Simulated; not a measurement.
# CHOSi (doublet): PBE, r2SCAN, PBE0, B3LYP, wB97M-V, B2PLYP, RPA-PBE over vertical spin and charge gaps, cc-pVTZ, part 2 of 3

Gaussian basis; cc-pVTZ, all electrons in the functionals, frozen cores in the correlation of double hybrids and RPA.

## Step 14: B3LYP, charge 0, doublet

The input, in.yaml:

```yaml
crystal:
  periodic: [false, false, false]
  atoms:
    - {symbol: C, position_ang: [0.000000, -0.252496, 1.704393]}
    - {symbol: Si, position_ang: [0.000000, 0.153083, 0.018811]}
    - {symbol: O, position_ang: [0.000000, -0.110768, -1.469523]}
    - {symbol: H, position_ang: [0.000000, 0.501477, 2.492415]}
basis:
  gaussian: {orbitals: cc-pVTZ}
magnetization: {spin_polarized: true, initial_magnetization: 1}
hamiltonian: {xc: {name: B3LYP}}
```

The run is started by

```
dft run in.yaml --threads 2 --pin off --events-out ev --progress --plain --max-ram 24576MiB --backend cuda --devices 0, --max-vram 18GiB
```

Standard output, cut to the lines that bear on the results:

```text
Functional definition: B3LYP
  name "B3LYP"
  cite "Stephens, Devlin, Chabalowski & Frisch, J. Phys. Chem. 98, 11623 (1994) doi:10.1021/j100096a001"
  cite "Becke, Phys. Rev. A 38, 3098 (1988) doi:10.1103/PhysRevA.38.3098"
  cite "Lee, Yang & Parr, Phys. Rev. B 37, 785 (1988) doi:10.1103/PhysRevB.37.785"
  cite "Vosko, Wilk & Nusair, Can. J. Phys. 58, 1200 (1980) doi:10.1139/p80-159"
[...]
675 factors; their error is unknown
[...]
mean field -10976.05012169 eV, -403.3624021381 hartree, gradient 4.5e-5 eV, S^2 0.760402; 3 other end points of the search recorded, 0 dependent functions left out
reference -10976.05030925 eV, -403.3624090308 hartree; 15, 14 occupied and 93, 94 virtual orbitals, 675 factors
Total energy: -10976.05030925 eV, -403.3624090308 hartree
```

Run time: 5.5 s. Hardware: 1 × H100 (card shared with other runs) with 2 threads of AMD EPYC 7R13, shared host; peak host memory 0.78 GiB.

From the report: ⟨S²⟩ of the determinant 0.760 (pure doublet: 0.75).

## Step 15: B3LYP, charge 0, quartet

Changes to in.yaml since step 14:

```diff
@@ -9,3 +9,3 @@
   gaussian: {orbitals: cc-pVTZ}
-magnetization: {spin_polarized: true, initial_magnetization: 1}
+magnetization: {spin_polarized: true, initial_magnetization: 3}
 hamiltonian: {xc: {name: B3LYP}}
```

Same command.

Standard output, cut to the lines that bear on the results:

```text
Functional definition: B3LYP
  name "B3LYP"
  cite "Stephens, Devlin, Chabalowski & Frisch, J. Phys. Chem. 98, 11623 (1994) doi:10.1021/j100096a001"
  cite "Becke, Phys. Rev. A 38, 3098 (1988) doi:10.1103/PhysRevA.38.3098"
  cite "Lee, Yang & Parr, Phys. Rev. B 37, 785 (1988) doi:10.1103/PhysRevB.37.785"
  cite "Vosko, Wilk & Nusair, Can. J. Phys. 58, 1200 (1980) doi:10.1139/p80-159"
[...]
675 factors; their error is unknown
[...]
mean field -10973.89681952 eV, -403.2832697429 hartree, gradient 5.2e-5 eV, S^2 3.759770; 0 other end points of the search recorded, 0 dependent functions left out
reference -10973.89700598 eV, -403.2832765953 hartree; 16, 13 occupied and 92, 95 virtual orbitals, 675 factors
Total energy: -10973.89700598 eV, -403.2832765953 hartree
```

Wall time 2.8 s (1 × H100 (card shared with other runs) with 2 threads of AMD EPYC 7R13, shared host); peak host memory 0.78 GiB.

From the report: ⟨S²⟩ of the determinant 3.760 (pure quartet: 3.75).

From charge 0, doublet: +207.8 kJ/mol.

## Step 16: B3LYP, charge 1, singlet

Changes to in.yaml since step 15:

```diff
@@ -9,3 +9,4 @@
   gaussian: {orbitals: cc-pVTZ}
-magnetization: {spin_polarized: true, initial_magnetization: 3}
+total_charge: 1
+magnetization: {spin_polarized: true, initial_magnetization: 0}
 hamiltonian: {xc: {name: B3LYP}}
```

The run is started by

```
dft run in.yaml --threads 1 --pin off --events-out ev --progress --plain --max-ram 4096MiB --backend cpu
```

Standard output, cut to the lines that bear on the results:

```text
Functional definition: B3LYP
  name "B3LYP"
  cite "Stephens, Devlin, Chabalowski & Frisch, J. Phys. Chem. 98, 11623 (1994) doi:10.1021/j100096a001"
  cite "Becke, Phys. Rev. A 38, 3098 (1988) doi:10.1103/PhysRevA.38.3098"
  cite "Lee, Yang & Parr, Phys. Rev. B 37, 785 (1988) doi:10.1103/PhysRevB.37.785"
  cite "Vosko, Wilk & Nusair, Can. J. Phys. 58, 1200 (1980) doi:10.1139/p80-159"
[...]
675 factors; their error is unknown
[...]
mean field -10965.90555355 eV, -402.9895961351 hartree, gradient 1.8e-5 eV, S^2 0.888790; 5 other end points of the search recorded, 0 dependent functions left out
reference -10965.90574454 eV, -402.9896031541 hartree; 14, 14 occupied and 94, 94 virtual orbitals, 675 factors
Total energy: -10965.90574454 eV, -402.9896031541 hartree
```

Wall time 10 s (1 thread of AMD EPYC 7R13, shared host); peak memory 0.25 GiB.

From the report: ⟨S²⟩ of the determinant 0.889 (pure singlet: 0.00). The determinant is far from a pure spin state, so its energy mixes those of several spin states (harmless only where they are near-degenerate, as at dissociation).

From charge 0, doublet: +978.8 kJ/mol.

## Step 17: B3LYP, charge 1, triplet

Changes to in.yaml since step 16:

```diff
@@ -10,3 +10,3 @@
 total_charge: 1
-magnetization: {spin_polarized: true, initial_magnetization: 0}
+magnetization: {spin_polarized: true, initial_magnetization: 2}
 hamiltonian: {xc: {name: B3LYP}}
```

The run is started by

```
dft run in.yaml --threads 2 --pin off --events-out ev --progress --plain --max-ram 24576MiB --backend cuda --devices 0, --max-vram 18GiB
```

Standard output, cut to the lines that bear on the results:

```text
Functional definition: B3LYP
  name "B3LYP"
  cite "Stephens, Devlin, Chabalowski & Frisch, J. Phys. Chem. 98, 11623 (1994) doi:10.1021/j100096a001"
  cite "Becke, Phys. Rev. A 38, 3098 (1988) doi:10.1103/PhysRevA.38.3098"
  cite "Lee, Yang & Parr, Phys. Rev. B 37, 785 (1988) doi:10.1103/PhysRevB.37.785"
  cite "Vosko, Wilk & Nusair, Can. J. Phys. 58, 1200 (1980) doi:10.1139/p80-159"
[...]
675 factors; their error is unknown
[...]
mean field -10966.16914447 eV, -402.9992829227 hartree, gradient 4.7e-5 eV, S^2 2.024921; 0 other end points of the search recorded, 0 dependent functions left out
reference -10966.16933517 eV, -402.9992899308 hartree; 15, 13 occupied and 93, 95 virtual orbitals, 675 factors
Total energy: -10966.16933517 eV, -402.9992899308 hartree
```

Run time: 6 s. Hardware: 1 × H100 (card shared with other runs) with 2 threads of AMD EPYC 7R13, shared host; peak host memory 0.79 GiB.

From the report: ⟨S²⟩ of the determinant 2.025 (pure triplet: 2.00).

From charge 0, doublet: +953.4 kJ/mol.

## Step 18: wB97M-V, charge 0, doublet

Changes to in.yaml since step 17:

```diff
@@ -9,4 +9,4 @@
   gaussian: {orbitals: cc-pVTZ}
-total_charge: 1
-magnetization: {spin_polarized: true, initial_magnetization: 2}
-hamiltonian: {xc: {name: B3LYP}}
+magnetization: {spin_polarized: true, initial_magnetization: 1}
+hamiltonian: {xc: {name: wB97M-V}}
+output: {orbitals: {seedname: orbitals}}
```

The command is unchanged.

Standard output, cut to the lines that bear on the results:

```text
Functional definition: wB97M-V
  name "wB97M-V"
  cite "Mardirossian & Head-Gordon, J. Chem. Phys. 144, 214110 (2016) doi:10.1063/1.4952647"
  cite "Becke, J. Chem. Phys. 107, 8554 (1997) doi:10.1063/1.475007"
  cite "Vydrov & Van Voorhis, J. Chem. Phys. 133, 244103 (2010) doi:10.1063/1.3521275"
  # Of w^i u^j: cxij and so on, Table III.
[...]
  gx(w, u) = 1 - cx + cx01*u + cx10*w
[...]
      + integral(e_c_pw_mod_opposite_spin*gos(b97_w_opposite, b97_u_opposite)) + vv10(b, c)
675 factors; their error is unknown
139 factors; integrals over basis functions are off by at most 8.5e-5 eV
[...]
mean field -10973.92739759 eV, -403.2843934662 hartree, gradient 3.8e-6 eV, S^2 0.765724; 3 other end points of the search recorded, 0 dependent functions left out
reference -10973.92743165 eV, -403.2843947180 hartree; 15, 14 occupied and 93, 94 virtual orbitals, 675 factors
Total energy: -10973.92743165 eV, -403.2843947180 hartree
```

Run time: 9.5 s. Hardware: 1 × H100 (card shared with other runs) with 2 threads of AMD EPYC 7R13, shared host; peak host memory 0.85 GiB.

From the report: ⟨S²⟩ of the determinant 0.766 (pure doublet: 0.75).

## Step 19: wB97M-V, charge 0, quartet

Changes to in.yaml since step 18:

```diff
@@ -9,4 +9,4 @@
   gaussian: {orbitals: cc-pVTZ}
-magnetization: {spin_polarized: true, initial_magnetization: 1}
+magnetization: {spin_polarized: true, initial_magnetization: 3}
 hamiltonian: {xc: {name: wB97M-V}}
-output: {orbitals: {seedname: orbitals}}
+output: {forces: true, orbitals: {seedname: orbitals}}
```

Same command.

Standard output:

```text
Functional definition: wB97M-V
  name "wB97M-V"
  cite "Mardirossian & Head-Gordon, J. Chem. Phys. 144, 214110 (2016) doi:10.1063/1.4952647"
  cite "Becke, J. Chem. Phys. 107, 8554 (1997) doi:10.1063/1.475007"
  cite "Vydrov & Van Voorhis, J. Chem. Phys. 133, 244103 (2010) doi:10.1063/1.3521275"
  # Of w^i u^j: cxij and so on, Table III.
  parameter omega = 0.3/bohr
  parameter cx = 0.15
  parameter cx01 = 1.007
  parameter cx10 = 0.259
  parameter css00 = 0.443
  parameter css04 = -1.437
  parameter css10 = -4.535
  parameter css20 = -3.390
  parameter css43 = 4.278
  parameter cos00 = 1.000
  parameter cos10 = 1.358
  parameter cos20 = 2.924
  parameter cos21 = -8.812
  parameter cos60 = -1.390
  parameter cos61 = 9.142
  parameter b = 6.0
  parameter c = 0.01
  gx(w, u) = 1 - cx + cx01*u + cx10*w
  gss(w, u) = css00 + css04*u^4 + css10*w + css20*w^2 + css43*w^4*u^3
  gos(w, u) = cos00 + cos10*w + (cos20 + cos21*u)*w^2 + (cos60 + cos61*u)*w^6
  exchange = spin_sum(e_x_unif_sr(omega)*gx(b97_w, b97_u_x)) + cx*exact_x_sr(omega) + exact_x_lr(omega)
  correlation = spin_sum(e_c_pw_mod_same_spin*gss(b97_w, b97_u_same))
      + integral(e_c_pw_mod_opposite_spin*gos(b97_w_opposite, b97_u_opposite)) + vv10(b, c)
675 factors; their error is unknown
139 factors; integrals over basis functions are off by at most 8.5e-5 eV
mean field evaluation 1: about -10965.0592 eV, gradient 4.2e1 eV
mean field evaluation 2: about -10941.3405 eV, gradient 8.6e1 eV
mean field evaluation 4: about -10971.7302 eV, gradient 2.5e0 eV
mean field evaluation 8: about -10971.8027 eV, gradient 2.1e-1 eV
mean field evaluation 16: about -10971.8108 eV, gradient 2.8e-3 eV
mean field -10971.81081878 eV, -403.2066106298 hartree, gradient 7.6e-5 eV, S^2 3.758621; 0 other end points of the search recorded, 0 dependent functions left out
the calculation of the forces begins
reference -10971.81085193 eV, -403.2066118480 hartree; 16, 13 occupied and 92, 95 virtual orbitals, 675 factors
Total energy: -10971.81085193 eV, -403.2066118480 hartree
Atom 0 at     0.000000    -0.252496     1.704393 Å, force    -0.000000    -0.731580     2.737141 eV/Å
Atom 1 at     0.000000     0.153083     0.018811 Å, force     0.000000     2.891371    -2.122510 eV/Å
Atom 2 at     0.000000    -0.110768    -1.469523 Å, force    -0.000000    -1.455437    -0.841201 eV/Å
Atom 3 at     0.000000     0.501477     2.492415 Å, force    -0.000000    -0.704355     0.226571 eV/Å
Dipole moment:    -0.000000     0.011865     0.921194 e Å
```

It took 13 s on 1 × H100 (card shared with other runs) with 2 threads of AMD EPYC 7R13, shared host; peak host memory 0.84 GiB.

From the report: ⟨S²⟩ of the determinant 3.759 (pure quartet: 3.75).

From charge 0, doublet: +204.2 kJ/mol.

## Step 20: wB97M-V, charge 1, singlet

Changes to in.yaml since step 19:

```diff
@@ -9,3 +9,4 @@
   gaussian: {orbitals: cc-pVTZ}
-magnetization: {spin_polarized: true, initial_magnetization: 3}
+total_charge: 1
+magnetization: {spin_polarized: true, initial_magnetization: 0}
 hamiltonian: {xc: {name: wB97M-V}}
```

The run is started by

```
dft run in.yaml --threads 1 --pin off --events-out ev --progress --plain --max-ram 4096MiB --backend cpu
```

Standard output:

```text
Functional definition: wB97M-V
  name "wB97M-V"
  cite "Mardirossian & Head-Gordon, J. Chem. Phys. 144, 214110 (2016) doi:10.1063/1.4952647"
  cite "Becke, J. Chem. Phys. 107, 8554 (1997) doi:10.1063/1.475007"
  cite "Vydrov & Van Voorhis, J. Chem. Phys. 133, 244103 (2010) doi:10.1063/1.3521275"
  # Of w^i u^j: cxij and so on, Table III.
  parameter omega = 0.3/bohr
  parameter cx = 0.15
  parameter cx01 = 1.007
  parameter cx10 = 0.259
  parameter css00 = 0.443
  parameter css04 = -1.437
  parameter css10 = -4.535
  parameter css20 = -3.390
  parameter css43 = 4.278
  parameter cos00 = 1.000
  parameter cos10 = 1.358
  parameter cos20 = 2.924
  parameter cos21 = -8.812
  parameter cos60 = -1.390
  parameter cos61 = 9.142
  parameter b = 6.0
  parameter c = 0.01
  gx(w, u) = 1 - cx + cx01*u + cx10*w
  gss(w, u) = css00 + css04*u^4 + css10*w + css20*w^2 + css43*w^4*u^3
  gos(w, u) = cos00 + cos10*w + (cos20 + cos21*u)*w^2 + (cos60 + cos61*u)*w^6
  exchange = spin_sum(e_x_unif_sr(omega)*gx(b97_w, b97_u_x)) + cx*exact_x_sr(omega) + exact_x_lr(omega)
  correlation = spin_sum(e_c_pw_mod_same_spin*gss(b97_w, b97_u_same))
      + integral(e_c_pw_mod_opposite_spin*gos(b97_w_opposite, b97_u_opposite)) + vv10(b, c)
675 factors; their error is unknown
139 factors; integrals over basis functions are off by at most 8.5e-5 eV
mean field evaluation 1: about -10947.4024 eV, gradient 6.6e1 eV
mean field evaluation 2: about -10824.1055 eV, gradient 1.5e2 eV
mean field evaluation 4: about -10962.9028 eV, gradient 1.0e1 eV
mean field evaluation 8: about -10963.4245 eV, gradient 4.4e-2 eV
mean field evaluation 16: about -10963.4304 eV, gradient 3.6e-4 eV
mean field evaluation 32: about -10963.7328 eV, gradient 1.7e-5 eV
mean field -10963.73277212 eV, -402.9097478904 hartree, gradient 1.9e-5 eV, S^2 0.830895; 6 other end points of the search recorded, 0 dependent functions left out
the calculation of the forces begins
reference -10963.73280592 eV, -402.9097491327 hartree; 14, 14 occupied and 94, 94 virtual orbitals, 675 factors
Total energy: -10963.73280592 eV, -402.9097491327 hartree
Atom 0 at     0.000000    -0.252496     1.704393 Å, force    -0.000001     0.461769     1.789828 eV/Å
Atom 1 at     0.000000     0.153083     0.018811 Å, force     0.000000    -0.436681    -2.881471 eV/Å
Atom 2 at     0.000000    -0.110768    -1.469523 Å, force    -0.000000     0.377644     0.709380 eV/Å
Atom 3 at     0.000000     0.501477     2.492415 Å, force     0.000001    -0.402732     0.382263 eV/Å
Dipole moment:     0.000000     0.346733     1.138318 e Å
```

It took 30 s on 1 thread of AMD EPYC 7R13, shared host; peak memory 0.39 GiB.

From the report: ⟨S²⟩ of the determinant 0.831 (pure singlet: 0.00). The determinant is far from a pure spin state, so its energy mixes those of several spin states (harmless only where they are near-degenerate, as at dissociation).

From charge 0, doublet: +983.6 kJ/mol.

## Step 21: wB97M-V, charge 1, triplet

Changes to in.yaml since step 20:

```diff
@@ -10,3 +10,3 @@
 total_charge: 1
-magnetization: {spin_polarized: true, initial_magnetization: 0}
+magnetization: {spin_polarized: true, initial_magnetization: 2}
 hamiltonian: {xc: {name: wB97M-V}}
```

The run is started by

```
dft run in.yaml --threads 2 --pin off --events-out ev --progress --plain --max-ram 24576MiB --backend cuda --devices 0, --max-vram 18GiB
```

Standard output:

```text
Functional definition: wB97M-V
  name "wB97M-V"
  cite "Mardirossian & Head-Gordon, J. Chem. Phys. 144, 214110 (2016) doi:10.1063/1.4952647"
  cite "Becke, J. Chem. Phys. 107, 8554 (1997) doi:10.1063/1.475007"
  cite "Vydrov & Van Voorhis, J. Chem. Phys. 133, 244103 (2010) doi:10.1063/1.3521275"
  # Of w^i u^j: cxij and so on, Table III.
  parameter omega = 0.3/bohr
  parameter cx = 0.15
  parameter cx01 = 1.007
  parameter cx10 = 0.259
  parameter css00 = 0.443
  parameter css04 = -1.437
  parameter css10 = -4.535
  parameter css20 = -3.390
  parameter css43 = 4.278
  parameter cos00 = 1.000
  parameter cos10 = 1.358
  parameter cos20 = 2.924
  parameter cos21 = -8.812
  parameter cos60 = -1.390
  parameter cos61 = 9.142
  parameter b = 6.0
  parameter c = 0.01
  gx(w, u) = 1 - cx + cx01*u + cx10*w
  gss(w, u) = css00 + css04*u^4 + css10*w + css20*w^2 + css43*w^4*u^3
  gos(w, u) = cos00 + cos10*w + (cos20 + cos21*u)*w^2 + (cos60 + cos61*u)*w^6
  exchange = spin_sum(e_x_unif_sr(omega)*gx(b97_w, b97_u_x)) + cx*exact_x_sr(omega) + exact_x_lr(omega)
  correlation = spin_sum(e_c_pw_mod_same_spin*gss(b97_w, b97_u_same))
      + integral(e_c_pw_mod_opposite_spin*gos(b97_w_opposite, b97_u_opposite)) + vv10(b, c)
675 factors; their error is unknown
139 factors; integrals over basis functions are off by at most 8.5e-5 eV
mean field evaluation 1: about -10948.4863 eV, gradient 6.6e1 eV
mean field evaluation 2: about -10827.8567 eV, gradient 1.5e2 eV
mean field evaluation 4: about -10963.8282 eV, gradient 8.0e0 eV
mean field evaluation 8: about -10964.1743 eV, gradient 1.6e-1 eV
mean field evaluation 16: about -10964.1834 eV, gradient 3.6e-3 eV
mean field -10964.18340887 eV, -402.9263084854 hartree, gradient 5.0e-5 eV, S^2 2.019594; 0 other end points of the search recorded, 0 dependent functions left out
the calculation of the forces begins
reference -10964.18344255 eV, -402.9263097232 hartree; 15, 13 occupied and 93, 95 virtual orbitals, 675 factors
Total energy: -10964.18344255 eV, -402.9263097232 hartree
Atom 0 at     0.000000    -0.252496     1.704393 Å, force    -0.000000     1.332891     1.028441 eV/Å
Atom 1 at     0.000000     0.153083     0.018811 Å, force     0.000000    -1.083276    -2.287256 eV/Å
Atom 2 at     0.000000    -0.110768    -1.469523 Å, force    -0.000000     0.508035     0.661494 eV/Å
Atom 3 at     0.000000     0.501477     2.492415 Å, force     0.000000    -0.757649     0.597320 eV/Å
Dipole moment:    -0.000000     0.309008     1.122080 e Å
```

It took 8.5 s on 1 × H100 (card shared with other runs) with 2 threads of AMD EPYC 7R13, shared host; peak host memory 0.85 GiB.

From the report: ⟨S²⟩ of the determinant 2.020 (pure triplet: 2.00).

From charge 0, doublet: +940.2 kJ/mol.

## Step 22: B2PLYP, charge 0, doublet

Changes to in.yaml since step 21:

```diff
@@ -9,5 +9,4 @@
   gaussian: {orbitals: cc-pVTZ}
-total_charge: 1
-magnetization: {spin_polarized: true, initial_magnetization: 2}
-hamiltonian: {xc: {name: wB97M-V}}
-output: {forces: true, orbitals: {seedname: orbitals}}
+magnetization: {spin_polarized: true, initial_magnetization: 1}
+hamiltonian: {xc: {name: B2PLYP}}
+correlation: {electrons: outside_noble_gas}
```

Launched as before.

Standard output, cut to the lines that bear on the results:

```text
Functional definition: B2PLYP
  name "B2PLYP"
  cite "Grimme, J. Chem. Phys. 124, 034108 (2006) doi:10.1063/1.2148954"
  cite "Becke, Phys. Rev. A 38, 3098 (1988) doi:10.1103/PhysRevA.38.3098"
  cite "Lee, Yang & Parr, Phys. Rev. B 37, 785 (1988) doi:10.1103/PhysRevB.37.785"
[...]
646 factors; integrals over basis functions are off by at most 1.3e-3 eV
[...]
mean field -10965.68085665 eV, -402.9813386763 hartree, gradient 8.1e-6 eV, S^2 0.829373; 4 other end points of the search recorded, 0 dependent functions left out
7 core orbitals not correlated: weight in the atoms' cores, before any rotation towards them, 1.000 or more for the frozen orbitals, at most 0.000 for the correlated occupied ones
reference -10965.68097587 eV, -402.9813430577 hartree; 8, 7 occupied and 93, 94 virtual orbitals, 646 factors
second order -16.47725274 eV of doubles, -0.00000000 eV of singles
Total energy: -10970.12983411 eV, -403.1448355825 hartree
```

Wall time 10 s (1 × H100 (card shared with other runs) with 2 threads of AMD EPYC 7R13, shared host); peak host memory 0.78 GiB.

From the report: ⟨S²⟩ of the determinant 0.829 (pure doublet: 0.75).

## Step 23: B2PLYP, charge 0, quartet

Changes to in.yaml since step 22:

```diff
@@ -9,3 +9,3 @@
   gaussian: {orbitals: cc-pVTZ}
-magnetization: {spin_polarized: true, initial_magnetization: 1}
+magnetization: {spin_polarized: true, initial_magnetization: 3}
 hamiltonian: {xc: {name: B2PLYP}}
```

The command is unchanged.

Standard output, cut to the lines that bear on the results:

```text
Functional definition: B2PLYP
  name "B2PLYP"
  cite "Grimme, J. Chem. Phys. 124, 034108 (2006) doi:10.1063/1.2148954"
  cite "Becke, Phys. Rev. A 38, 3098 (1988) doi:10.1103/PhysRevA.38.3098"
  cite "Lee, Yang & Parr, Phys. Rev. B 37, 785 (1988) doi:10.1103/PhysRevB.37.785"
[...]
646 factors; integrals over basis functions are off by at most 1.3e-3 eV
[...]
mean field -10963.94611083 eV, -402.9175879433 hartree, gradient 2.7e-6 eV, S^2 3.765350; 2 other end points of the search recorded, 0 dependent functions left out
7 core orbitals not correlated: weight in the atoms' cores, before any rotation towards them, 1.000 or more for the frozen orbitals, at most 0.000 for the correlated occupied ones
reference -10963.94623024 eV, -402.9175923315 hartree; 9, 6 occupied and 92, 95 virtual orbitals, 646 factors
second order -14.93014470 eV of doubles, -0.00000000 eV of singles
Total energy: -10967.97736930 eV, -403.0657339599 hartree
```

Run time: 14 s. Hardware: 1 × H100 (card shared with other runs) with 2 threads of AMD EPYC 7R13, shared host; peak host memory 0.76 GiB.

From the report: ⟨S²⟩ of the determinant 3.765 (pure quartet: 3.75).

From charge 0, doublet: +207.7 kJ/mol.

## Step 24: B2PLYP, charge 1, singlet

Changes to in.yaml since step 23:

```diff
@@ -9,3 +9,4 @@
   gaussian: {orbitals: cc-pVTZ}
-magnetization: {spin_polarized: true, initial_magnetization: 3}
+total_charge: 1
+magnetization: {spin_polarized: true, initial_magnetization: 0}
 hamiltonian: {xc: {name: B2PLYP}}
```

The run is started by

```
dft run in.yaml --threads 1 --pin off --events-out ev --progress --plain --max-ram 4096MiB --backend cpu
```

Standard output, cut to the lines that bear on the results:

```text
Functional definition: B2PLYP
  name "B2PLYP"
  cite "Grimme, J. Chem. Phys. 124, 034108 (2006) doi:10.1063/1.2148954"
  cite "Becke, Phys. Rev. A 38, 3098 (1988) doi:10.1103/PhysRevA.38.3098"
  cite "Lee, Yang & Parr, Phys. Rev. B 37, 785 (1988) doi:10.1103/PhysRevB.37.785"
[...]
646 factors; integrals over basis functions are off by at most 1.3e-3 eV
[...]
mean field -10955.92716603 eV, -402.6228971573 hartree, gradient 2.1e-6 eV, S^2 0.931537; 8 other end points of the search recorded, 0 dependent functions left out
7 core orbitals not correlated: weight in the atoms' cores, before any rotation towards them, 1.000 or more for the frozen orbitals, at most 0.000 for the correlated occupied ones
reference -10955.92728744 eV, -402.6229016191 hartree; 7, 7 occupied and 94, 94 virtual orbitals, 646 factors
second order -15.45826377 eV of doubles, -0.00000000 eV of singles
Total energy: -10960.10101866 eV, -402.7762834123 hartree
```

It took 18 s on 1 thread of AMD EPYC 7R13, shared host; peak memory 0.27 GiB.

From the report: ⟨S²⟩ of the determinant 0.932 (pure singlet: 0.00). The determinant is far from a pure spin state, so its energy mixes those of several spin states (harmless only where they are near-degenerate, as at dissociation).

From charge 0, doublet: +967.6 kJ/mol.

(Continued in part 3 of 3.)
